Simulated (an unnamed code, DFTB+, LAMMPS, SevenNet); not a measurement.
## α-quartz (SiO2), elastic constant C12

Reference value: 7.0 GPa (measured, 298 K, no zero-point or thermal correction, C14's sign depends on the axes; as tabulated in Xie et al. (2023), arXiv:2212.00284).

Q: What do ionic model matsui1994, Vashishta SiO.1990.vashishta, DFTB cp2k-nonscc-sid, SevenNet-0, PBEsol give, and how far is each from the reference?

A: 
```json
[
 {"level (code)": "ionic model matsui1994 (rigid ions, LAMMPS)", "value (GPa)": "16.4", "cell (Å³/atom)": "12.34", "difference (%)": "+134"},
 {"level (code)": "Vashishta SiO.1990.vashishta (LAMMPS)", "value (GPa)": "44.9", "cell (Å³/atom)": "11.91", "difference (%)": "+541"},
 {"level (code)": "DFTB cp2k-nonscc-sid (DFTB+)", "value (GPa)": "1.0", "cell (Å³/atom)": "12.29", "difference (%)": "-86"},
 {"level (code)": "SevenNet-0 (SevenNet)", "value (GPa)": "-0.9", "cell (Å³/atom)": "13.37", "difference (%)": "-113"},
 {"level (code)": "PBEsol (unnamed code)", "value (GPa)": "4.1", "cell (Å³/atom)": "12.84", "difference (%)": "-41"}
]
```

Leaving aside ionic model matsui1994, Vashishta SiO.1990.vashishta, which can be fitted to such values or carry a doubt: All these levels miss by at least 41 %, so none is called best. C12 is small in α-quartz, so a miss of a few GPa is already a large percentage.

The measured value isn't corrected to a static lattice, so vibrations enter the comparison.  DFTB cp2k-nonscc-sid: this tight-binding set is not self-consistent in the charges. Each level is taken at its own relaxed cell. The unnamed code's density-functional and Hartree–Fock values are scalar-relativistic unless marked +SOC, with PAW data made under PBE.

Empirical potentials (Vashishta SiO.1990.vashishta, ionic model matsui1994) are fitted to chosen data, which need not cover the solid at hand: agreement can be built in, and what lay outside the fit can be far off. Machine-learned potentials (SevenNet-0) are trained on DFT data, which may include these solids.

Differences are worked out from the printed values.

The unnamed code is an electronic-structure program.
